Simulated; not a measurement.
**HfS$_{2}$, first-principles data**

HfS2:
```yaml
crystal:
  lattice:
    - [3.55666, 0.00000, 0.00000]
    - [-1.77833, 3.08016, 0.00000]
    - [0.00000, 0.00000, 5.68034]
  atoms:
    - { symbol: Hf, position: [0.00000, 0.00000, 0.00000] }
    - { symbol: S, position: [0.33333, 0.66667, 0.25451] }
    - { symbol: S, position: [0.66667, 0.33333, 0.74549] }
```

Space group P-3m1 (No. 164), CdI2 type; conventional cell a = b = 3.557 Å, c = 5.680 Å, α = β = 90.00°, γ = 120.00°.

Method: DFT-LDA with PAW potentials. The cell and atoms are relaxed at this level. Other levels are named where they apply.

### Cell and energy

```json
{
 "volume_per_atom": "20.74 Å³",
 "density": "6.47 g/cm³",
 "Formation energy from the elements (no fitted shifts)": "-1.61 eV/atom"
}
```

### Electronic structure

```json
{
 "band_gap": "0.58 eV (indirect)",
 "valence_band_maximum": "on the Γ–M line, 6 % of the way from Γ",
 "conduction_band_minimum": "at L (3 equivalent valleys)",
 "smallest_direct_gap_on_the_standard_path": "1.56 eV",
 "electron_effective_mass": "0.23, 0.67, 2.5 mₑ (principal values)",
 "Electron effective mass with spin–orbit coupling": "0.23, 0.67, 2.5 mₑ (principal values)",
 "Hole effective mass with spin–orbit coupling": "0.20, 3.1, 3.1 mₑ (principal values)",
 "HSE06 gap on the LDA cell": "1.52 eV",
 "Gap with spin–orbit coupling": "0.56 eV"
}
```

### Mechanics

```json
{
  "Bulk modulus (Birch–Murnaghan fit)": "31.4 GPa",
  "Pressure derivative B′": "12.0",
  "Elastic constants (relaxed ions, GPa)": "C11 = 151, C12 = 27.5, C13 = 7.4, C14 = -2.8, C33 = 44.9, C44 = 12.6",
  "mechanical_stability": "stable (all eigenvalues of C positive)",
  "hill_bulk_and_shear_moduli": "40.6 and 29.8 GPa",
  "Young's modulus": "71.9 GPa",
  "Poisson's ratio": "0.20",
  "debye_temperature_from_the_elastic_constants": "257 K"
}
```

### Dielectric response

```json
{
  "Electronic dielectric constant ε∞ (DFPT)": "12.2 (xx = yy), 6.76 (zz)",
  "Born charges (a third of the trace)": "Hf +5.32, S -2.66 e"
}
```

### Charges

```json
{
 "bader_charges": "Hf +2.00, S -1.00 e"
}
```

Measured values beside these (the calculation is for a static lattice, so differences also hold thermal and zero-point effects unless the basis says static lattice):

```tsv
quantity	measured	LDA	basis and source
gap (eV)	1.80	0.58 (0.56 with spin–orbit coupling); HSE06 1.52	fundamental, indirect; temperature not stated; as given in Miłosz Rybak, Tomasz Woźniak, Magdalena Birowska et al., Nanomaterials (2022), arXiv:2210.12074
a (Å)	3.635	3.557	temperature not stated; as given in Torbjörn Björkman, The Journal of Chemical Physics (2014), arXiv:1406.2436
c (Å)	5.830	5.680	temperature not stated; as given in Torbjörn Björkman, The Journal of Chemical Physics (2014), arXiv:1406.2436
C33 (GPa)	39.4	44.9	temperature not stated; as given in T Björkman, A Gulans, A V Krasheninnikov et al., Journal of Physics Condensed Matter (2012), arXiv:1206.3542
```

Symmetry was held in the LDA relaxation. No spin polarisation was allowed. A crystal of weakly bound layers computed without a dispersion correction: the cell and the soft elastic constants depend strongly on that. The references are the lowest solids computed at this level, not always the standard phases. Scalar-relativistic: spin–orbit coupling is off unless named, which matters more the heavier the elements.

Potentials: the later of the program's two PAW sets.
